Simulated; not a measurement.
**H₂S (triplet): correlated methods under varied settings at distance H1–H2 along a hydrogen transfer = 0.693 Å**

Aim: run H₂S (triplet) at one geometry under a spread of methods and options, and see what each costs and gives.

Computed with an electronic-structure code, Gaussian basis. Level: the settings change from run to run.

8 further runs of the same task are left out: 1 for a mislabelled method, 6 that didn't finish, 1 set aside as unsound or not needed.

## 1. The system

The geometry derives from fragments relaxed apart (PBE0/def2-TZVP) and kept rigid, so it is no stationary point. A hydrogen atom is moved between rigid fragments.

3 atoms, charge 0, spin multiplicity 3.

Atoms are counted from 1 here; the program's logs count them from 0.

Bond lengths: H1–H2 0.693 Å.

## 2. CASCI(2,6)/cc-pVDZ

Contents of in.yaml:

```yaml
crystal:
  periodic: [false, false, false]
  atoms:
    - {symbol: H, position_ang: [0.000000, 0.000000, -1.147000]}
    - {symbol: H, position_ang: [0.000000, 0.000000, -0.454000]}
    - {symbol: S, position_ang: [0.000000, 0.000000, 1.601000]}
basis:
  gaussian: {orbitals: cc-pVDZ}
magnetization: {spin_polarized: false, initial_magnetization: 2}
correlation: {active_space: {window: {electrons: 2, orbitals: 6}, fixed_orbitals: true, states: [{multiplicity: 3, weights: [1, 1]}], root: 1}}
accuracy: high
output: {forces: true}
```

Started as:

```sh
$ dft run in.yaml --threads 1 --pin off --events-out ev --progress --plain --max-ram 2393MiB
```

The program printed:

```text
Functional definition: HF
  name "HF"
  cite "Fock, Z. Phys. 61, 126 (1930) doi:10.1007/BF01340294"
  parent pbe
  exchange = exact_x
  correlation = 0
486 factors; integrals over basis functions are off by at most 3.3e-9 eV
mean field evaluation 1: about -10846.0492 eV, gradient 6.9e0 eV
mean field evaluation 2: about -10846.0499 eV, gradient 6.9e0 eV
mean field evaluation 4: about -10846.5672 eV, gradient 3.6e-1 eV
mean field evaluation 8: about -10846.5694 eV, gradient 9.8e-5 eV
mean field evaluation 16: about -10846.5694 eV, gradient 1.4e-8 eV
mean field evaluation 32: about -10846.3280 eV, gradient 1.5e-5 eV
mean field evaluation 64: about -10846.5645 eV, gradient 6.4e-1 eV
mean field -10846.56937268 eV, -398.6040723771 hartree, gradient 2.5e-8 eV, S^2 2.000000; 8 other end points of the search recorded, 0 dependent functions left out
reference -10846.56937268 eV, -398.6040723771 hartree; 10, 8 occupied and 18, 20 virtual orbitals, 486 factors
state -10846.59468027 eV, -398.6050024142 hartree
state -10833.19405158 eV, -398.1125383927 hartree
the calculation of the forces begins
Total energy: -10833.19405158 eV, -398.1125383927 hartree
Atom 0 at     0.000000     0.000000    -1.147000 Å, force     0.000000     0.000000    -8.460779 eV/Å
Atom 1 at     0.000000     0.000000    -0.454000 Å, force    -0.000000    -0.000000     8.572385 eV/Å
Atom 2 at     0.000000     0.000000     1.601000 Å, force     0.000000     0.000000    -0.111606 eV/Å
Dipole moment:    -0.000000     0.000000     1.810469 e Å
```

Wall time 0.45 s (1 thread of Arm Neoverse V2, shared host).

From the report: 16 determinants; active occupations (of the averaged states) 1.00, 0.50, 0.50, 0.00, 0.00, 0.00.

## 3. BCCD(T) on UHF/def2-SVPD

Contents of in.yaml:

```yaml
crystal:
  periodic: [false, false, false]
  atoms:
    - {symbol: H, position_ang: [0.000000, 0.000000, -1.147000]}
    - {symbol: H, position_ang: [0.000000, 0.000000, -0.454000]}
    - {symbol: S, position_ang: [0.000000, 0.000000, 1.601000]}
basis:
  gaussian: {orbitals: def2-SVPD, fitting: {mean_field: def2-universal-jkfit}}
magnetization: {spin_polarized: true, initial_magnetization: 2}
correlation: {method: bccd_t, electrons: outside_noble_gas}
```

The command is unchanged.

The program printed (excerpt; [...] marks lines left out):

```text
Functional definition: HF
  name "HF"
  cite "Fock, Z. Phys. 61, 126 (1930) doi:10.1007/BF01340294"
  parent pbe
[...]
164 factors; integrals over basis functions are off by at most 2.6e-1 eV
[...]
mean field -10843.30149918 eV, -398.4839802412 hartree, gradient 7.1e-7 eV, S^2 2.011321; 9 other end points of the search recorded, 0 dependent functions left out
determinant -10843.30149918 eV, -398.4839802412 hartree, with singles and doubles -10847.37067882 eV, -398.6335198347 hartree
determinant -10843.03986724 eV, -398.4743654448 hartree, with singles and doubles -10847.09750516 eV, -398.6234808879 hartree
determinant -10843.30149918 eV, -398.4839802412 hartree, with singles and doubles -10847.35718968 eV, -398.6330241180 hartree
determinant -10843.03986724 eV, -398.4743654448 hartree, with singles and doubles -10847.08563010 eV, -398.6230444874 hartree
5 core orbitals not correlated: weight in the atoms' cores, before any rotation towards them, 1.000 or more for the frozen orbitals, at most 0.000 for the correlated occupied ones
reference -10843.30149918 eV, -398.4839802412 hartree; 5, 3 occupied and 33, 35 virtual orbitals, 164 factors
second order -3.30010506 eV of doubles, -0.00000000 eV of singles
cycle   1  -4.05380512 eV  change    1.9e-3 eV  update   9.3e-4
[...]
cycle   5  -4.05348452 eV  change    2.1e-6 eV  update   9.2e-6
perturbative correction -0.06884804 eV, -0.0025301188 hartree
Total energy: -10847.42383174 eV, -398.6354731685 hartree
```

It took 1.5 s on 1 thread of Arm Neoverse V2, shared host.

From the report: ⟨S²⟩ of the determinant 2.011 (pure triplet: 2.00); correlation -4.1223 eV; largest double amplitude 0.03.

## 4. MRCISD+Q(relaxed)(2,3)/def2-SVP

Contents of in.yaml:

```yaml
crystal:
  periodic: [false, false, false]
  atoms:
    - {symbol: H, position_ang: [0.000000, 0.000000, -1.147000]}
    - {symbol: H, position_ang: [0.000000, 0.000000, -0.454000]}
    - {symbol: S, position_ang: [0.000000, 0.000000, 1.601000]}
basis:
  gaussian: {orbitals: def2-SVP}
magnetization: {spin_polarized: false, initial_magnetization: 2}
correlation: {method: fic_mrcisd_q_relaxed, electrons: valence, active_space: {window: {electrons: 2, orbitals: 3}}}
```

The command is unchanged.

The program printed (excerpt; [...] marks lines left out):

```text
Functional definition: HF
  name "HF"
  cite "Fock, Z. Phys. 61, 126 (1930) doi:10.1007/BF01340294"
  parent pbe
[...]
260 factors; integrals over basis functions are off by at most 1.2e-3 eV
[...]
mean field -10843.03325532 eV, -398.4741224612 hartree, gradient 1.2e-6 eV, S^2 2.000000; 8 other end points of the search recorded, 0 dependent functions left out
reference -10843.03325532 eV, -398.4741224612 hartree; 10, 8 occupied and 18, 20 virtual orbitals, 260 factors
state -10843.03325532 eV, -398.4741224612 hartree
contracted CI cycle   1: correlation 0.00000000 eV, 0.0000000000 hartree, residual 1.55e1 eV
contracted CI cycle   2: correlation -3.64312239 eV, -0.1338822784 hartree, residual 1.75e0 eV
contracted CI cycle   3: correlation -3.69870069 eV, -0.1359247432 hartree, residual 3.43e-1 eV
contracted CI cycle   4: correlation -3.70085668 eV, -0.1360039746 hartree, residual 8.25e-2 eV
contracted CI cycle   5: correlation -3.70100044 eV, -0.1360092574 hartree, residual 1.91e-2 eV
contracted CI cycle   6: correlation -3.70100958 eV, -0.1360095934 hartree, residual 5.72e-3 eV
contracted CI cycle   7: correlation -3.70101034 eV, -0.1360096214 hartree, residual 1.89e-3 eV
contracted CI cycle   8: correlation -3.70101042 eV, -0.1360096243 hartree, residual 5.36e-4 eV
state -10843.03325532 eV, -398.4741224612 hartree; corrected -10846.96771976 eV, -398.6187113623 hartree
WARN: 1 active orbitals are nearly empty or full. The corrections depend on them more than the energy does, and are more stable in an active space without them
Total energy: -10846.96771976 eV, -398.6187113623 hartree
```

Wall time 0.63 s (1 thread of Arm Neoverse V2, shared host).

From the report: 4 determinants; active occupations 1.00, 1.00, 0.00. The report marks this result as in doubt.

## 5. CCSD(T) on ROHF/STO-3G

Contents of in.yaml:

```yaml
crystal:
  periodic: [false, false, false]
  atoms:
    - {symbol: H, position_ang: [0.000000, 0.000000, -1.147000]}
    - {symbol: H, position_ang: [0.000000, 0.000000, -0.454000]}
    - {symbol: S, position_ang: [0.000000, 0.000000, 1.601000]}
basis:
  gaussian: {orbitals: STO-3G}
magnetization: {spin_polarized: false, initial_magnetization: 2}
correlation: {method: ccsd_t, electrons: valence}
scf: {lower_state_search: off}
```

Launched as before.

The program printed (excerpt; [...] marks lines left out):

```text
Functional definition: HF
  name "HF"
  cite "Fock, Z. Phys. 61, 126 (1930) doi:10.1007/BF01340294"
  parent pbe
[...]
113 factors; integrals over basis functions are off by at most 2.1e-5 eV
[...]
mean field -10727.74919331 eV, -394.2375113246 hartree, gradient 1.2e-6 eV, S^2 2.000000; 0 other end points of the search recorded, 0 dependent functions left out
5 core orbitals not correlated: weight in the atoms' cores, before any rotation towards them, 1.000 or more for the frozen orbitals, at most 0.000 for the correlated occupied ones
reference -10727.74919331 eV, -394.2375113246 hartree; 5, 3 occupied and 1, 3 virtual orbitals, 113 factors
second order -0.33413721 eV of doubles, -0.00228890 eV of singles
cycle   1  -0.45135086 eV  change   -1.1e-1 eV  update   2.4e-2
[...]
cycle   8  -0.51076494 eV  change   -5.3e-7 eV  update   1.8e-6
perturbative correction -0.00003614 eV, -0.0000013280 hartree
Total energy: -10728.25999439 eV, -394.2562829181 hartree
Checks for a lower state left out: stability, starts, cluster_reference, orbital_swaps, neighbouring_geometries, increment
```

Wall time 0.06 s (1 thread of Arm Neoverse V2, shared host).

From the report: correlation -0.5108 eV; T1 0.004; largest double amplitude 0.07.

## 6. CASCI(4,6)/6-31G*

Changes to in.yaml since step 5:

```diff
@@ -7,5 +7,4 @@
 basis:
-  gaussian: {orbitals: STO-3G}
+  gaussian: {orbitals: "6-31G*"}
 magnetization: {spin_polarized: false, initial_magnetization: 2}
-correlation: {method: ccsd_t, electrons: valence}
-scf: {lower_state_search: off}
+correlation: {active_space: {window: {electrons: 4, orbitals: 6}, fixed_orbitals: true}}
```

The command is unchanged.

The program printed:

```text
Functional definition: HF
  name "HF"
  cite "Fock, Z. Phys. 61, 126 (1930) doi:10.1007/BF01340294"
  parent pbe
  exchange = exact_x
  correlation = 0
230 factors; integrals over basis functions are off by at most 1.2e-3 eV
mean field evaluation 1: about -10845.4717 eV, gradient 6.8e0 eV
mean field evaluation 2: about -10845.4781 eV, gradient 6.8e0 eV
mean field evaluation 4: about -10846.0005 eV, gradient 3.5e-1 eV
mean field evaluation 8: about -10846.0032 eV, gradient 1.1e-4 eV
mean field evaluation 16: about -10845.9406 eV, gradient 3.2e0 eV
mean field evaluation 32: about -10845.7599 eV, gradient 2.7e-1 eV
mean field evaluation 64: about -10845.7344 eV, gradient 3.2e-1 eV
mean field -10846.00316588 eV, -398.5832646610 hartree, gradient 9.7e-7 eV, S^2 2.000000; 8 other end points of the search recorded, 0 dependent functions left out
reference -10846.00316588 eV, -398.5832646610 hartree; 10, 8 occupied and 13, 15 virtual orbitals, 230 factors
state -10846.10262503 eV, -398.5869197175 hartree
Total energy: -10846.10262503 eV, -398.5869197175 hartree
```

Run time: 0.15 s. Hardware: 1 thread of Arm Neoverse V2, shared host.

From the report: 48 determinants; active occupations 1.99, 1.00, 1.00, 0.01, 0.00, 0.00.

## 7. CCSD(T) on ROHF/def2-mTZVP

Changes to in.yaml since step 6:

```diff
@@ -7,4 +7,7 @@
 basis:
-  gaussian: {orbitals: "6-31G*"}
+  gaussian: {orbitals: def2-mTZVP}
 magnetization: {spin_polarized: false, initial_magnetization: 2}
-correlation: {active_space: {window: {electrons: 4, orbitals: 6}, fixed_orbitals: true}}
+correlation: {method: ccsd_t, electrons: valence}
+accuracy: high
+scf: {lower_state_search: light}
+output: {forces: true}
```

Launched as before.

The program printed (excerpt; [...] marks lines left out):

```text
Functional definition: HF
  name "HF"
  cite "Fock, Z. Phys. 61, 126 (1930) doi:10.1007/BF01340294"
  parent pbe
[...]
423 factors; integrals over basis functions are off by at most 4.1e-9 eV
[...]
mean field -10846.65517360 eV, -398.6072255028 hartree, gradient 1.2e-8 eV, S^2 2.000000; 8 other end points of the search recorded, 0 dependent functions left out
[...]
determinant -10846.65517360 eV, -398.6072255028 hartree, with singles and doubles -10850.33984594 eV, -398.7426347139 hartree
determinant -10846.38870301 eV, -398.5974328892 hartree, with singles and doubles -10850.05216163 eV, -398.7320625104 hartree
determinant -10846.65517360 eV, -398.6072255028 hartree, with singles and doubles -10850.33983307 eV, -398.7426342407 hartree
determinant -10846.38870301 eV, -398.5974328892 hartree, with singles and doubles -10850.05215154 eV, -398.7320621394 hartree
5 core orbitals not correlated: weight in the atoms' cores, before any rotation towards them, 1.000 or more for the frozen orbitals, at most 0.000 for the correlated occupied ones
reference -10846.65517360 eV, -398.6072255028 hartree; 5, 3 occupied and 18, 20 virtual orbitals, 423 factors
second order -2.93768865 eV of doubles, -0.07838997 eV of singles
cycle   1  -3.68466459 eV  change   -5.1e-6 eV  update   1.9e-6
[...]
cycle  11  -3.68466799 eV  change  -6.6e-10 eV  update  7.1e-10
perturbative correction -0.04748088 eV, -0.0017448900 hartree
[...]
Total energy: -10850.38732246 eV, -398.7443794438 hartree
Atom 0 at     0.000000     0.000000    -1.147000 Å, force     0.000000    -0.000000    -2.459785 eV/Å
Atom 1 at     0.000000     0.000000    -0.454000 Å, force    -0.000000     0.000000     1.531377 eV/Å
Atom 2 at     0.000000     0.000000     1.601000 Å, force    -0.000000    -0.000000     0.928407 eV/Å
Dipole moment:    -0.000000     0.000000    -0.055436 e Å
```

It took 1.4 s on 1 thread of Arm Neoverse V2, shared host.

From the report: correlation -3.7321 eV; T1 0.014; largest double amplitude 0.04.

## 8. CISD/def2-SVP

Contents of in.yaml:

```yaml
crystal:
  periodic: [false, false, false]
  atoms:
    - {symbol: H, position_ang: [0.000000, 0.000000, -1.147000]}
    - {symbol: H, position_ang: [0.000000, 0.000000, -0.454000]}
    - {symbol: S, position_ang: [0.000000, 0.000000, 1.601000]}
basis:
  gaussian: {orbitals: def2-SVP}
magnetization: {spin_polarized: false, initial_magnetization: 2}
correlation: {active_space: {ras: {orbitals: [8, 2, 18], electrons: 18, max_holes: 2, max_particles: 2}, fixed_orbitals: true}}
accuracy: high
scf: {lower_state_search: full}
```

The command is unchanged.

The program printed:

```text
Functional definition: HF
  name "HF"
  cite "Fock, Z. Phys. 61, 126 (1930) doi:10.1007/BF01340294"
  parent pbe
  exchange = exact_x
  correlation = 0
434 factors; integrals over basis functions are off by at most 4.0e-9 eV
mean field evaluation 1: about -10842.5475 eV, gradient 6.8e0 eV
mean field evaluation 2: about -10842.5480 eV, gradient 6.8e0 eV
mean field evaluation 4: about -10843.0323 eV, gradient 3.3e-1 eV
mean field evaluation 8: about -10843.0333 eV, gradient 1.4e-4 eV
mean field evaluation 16: about -10843.0333 eV, gradient 4.0e-6 eV
mean field evaluation 32: about -10842.8304 eV, gradient 2.8e-1 eV
mean field evaluation 64: about -10842.8115 eV, gradient 6.0e-7 eV
mean field evaluation 96: about -10843.0291 eV, gradient 7.1e-1 eV
mean field -10843.03327299 eV, -398.4741231106 hartree, gradient 2.5e-8 eV, S^2 2.000000; 13 other end points of the search recorded, 0 dependent functions left out
reference -10843.03327299 eV, -398.4741231106 hartree; 10, 8 occupied and 18, 20 virtual orbitals, 434 factors
state -10846.94180013 eV, -398.6177588336 hartree
Total energy: -10846.94180013 eV, -398.6177588336 hartree
```

It took 4 s on 1 thread of Arm Neoverse V2, shared host.

From the report: 47,676 determinants.

## 9. MRCISD+Q(4,4)/cc-pVDZ

Contents of in.yaml:

```yaml
crystal:
  periodic: [false, false, false]
  atoms:
    - {symbol: H, position_ang: [0.000000, 0.000000, -1.147000]}
    - {symbol: H, position_ang: [0.000000, 0.000000, -0.454000]}
    - {symbol: S, position_ang: [0.000000, 0.000000, 1.601000]}
basis:
  gaussian: {orbitals: cc-pVDZ}
magnetization: {spin_polarized: false, initial_magnetization: 2}
correlation: {method: fic_mrcisd_q, electrons: outside_noble_gas, active_space: {window: {electrons: 4, orbitals: 4}, states: [{multiplicity: 3, weights: [1, 1]}], root: 0}}
```

Same command.

The program printed (excerpt; [...] marks lines left out):

```text
Functional definition: HF
  name "HF"
  cite "Fock, Z. Phys. 61, 126 (1930) doi:10.1007/BF01340294"
  parent pbe
[...]
472 factors; integrals over basis functions are off by at most 1.5e-7 eV
[...]
mean field -10846.56937268 eV, -398.6040723771 hartree, gradient 7.0e-6 eV, S^2 2.000000; 8 other end points of the search recorded, 0 dependent functions left out
reference -10846.56937268 eV, -398.6040723771 hartree; 10, 8 occupied and 18, 20 virtual orbitals, 472 factors
state -10846.66505711 eV, -398.6075887153 hartree
state -10846.66505711 eV, -398.6075887152 hartree
contracted CI cycle   1: correlation 0.00000000 eV, 0.0000000000 hartree, residual 1.50e1 eV
contracted CI cycle   2: correlation -3.58470585 eV, -0.1317355100 hartree, residual 2.18e0 eV
contracted CI cycle   3: correlation -3.66921022 eV, -0.1348409884 hartree, residual 4.26e-1 eV
[...]
contracted CI cycle   1: correlation 0.00000000 eV, 0.0000000000 hartree, residual 1.50e1 eV
contracted CI cycle   2: correlation -3.58470585 eV, -0.1317355101 hartree, residual 2.18e0 eV
contracted CI cycle   3: correlation -3.66921022 eV, -0.1348409885 hartree, residual 4.26e-1 eV
contracted CI cycle   4: correlation -3.67237078 eV, -0.1349571369 hartree, residual 1.00e-1 eV
contracted CI cycle   5: correlation -3.67258602 eV, -0.1349650470 hartree, residual 2.73e-2 eV
contracted CI cycle   6: correlation -3.67260455 eV, -0.1349657279 hartree, residual 8.19e-3 eV
contracted CI cycle   7: correlation -3.67260618 eV, -0.1349657876 hartree, residual 2.39e-3 eV
contracted CI cycle   8: correlation -3.67260628 eV, -0.1349657913 hartree, residual 6.69e-4 eV
state -10846.66505711 eV, -398.6075887153 hartree; corrected -10850.58114305 eV, -398.7515022189 hartree
state -10846.66505711 eV, -398.6075887152 hartree; corrected -10850.58114304 eV, -398.7515022188 hartree
Total energy: -10850.58114305 eV, -398.7515022189 hartree
```

Run time: 1 s. Hardware: 1 thread of Arm Neoverse V2, shared host.

From the report: 8 determinants; active occupations (of the averaged states) 1.50, 1.50, 1.00, 0.00.

## 10. All runs side by side

 † marks a result that the program doubts.

```
                                            level         correlated  functions  energy (eV)    time
CASCI(2,6)/cc-pVDZ (excited root 1 of an average)                            28  -10833.1941  0.45 s
                         BCCD(T) on UHF/def2-SVPD  outside noble gas         43  -10847.4238   1.5 s
                MRCISD+Q(relaxed)(2,3)/def2-SVP †            valence         28  -10846.9677  0.63 s
                           CCSD(T) on ROHF/STO-3G            valence         11  -10728.2600  0.06 s
                                CASCI(4,6)/6-31G*                            23  -10846.1026  0.15 s
                       CCSD(T) on ROHF/def2-mTZVP            valence         28  -10850.3873   1.4 s
                                    CISD/def2-SVP                all         28  -10846.9418     4 s
MRCISD+Q(4,4)/cc-pVDZ (lowest root of an average)  outside noble gas         28  -10850.5811     1 s
```

## 11. Outcome

```
quantity                           value
    runs                               8
quickest  CCSD(T) on ROHF/STO-3G, 0.06 s
 slowest              CISD/def2-SVP, 4 s
```

In words: Total energies in different bases, with other cores or another treatment of relativity can't be set against each other. CISD/def2-SVP took 67 times as long as CCSD(T) on ROHF/STO-3G; the jobs differ in more than the method.
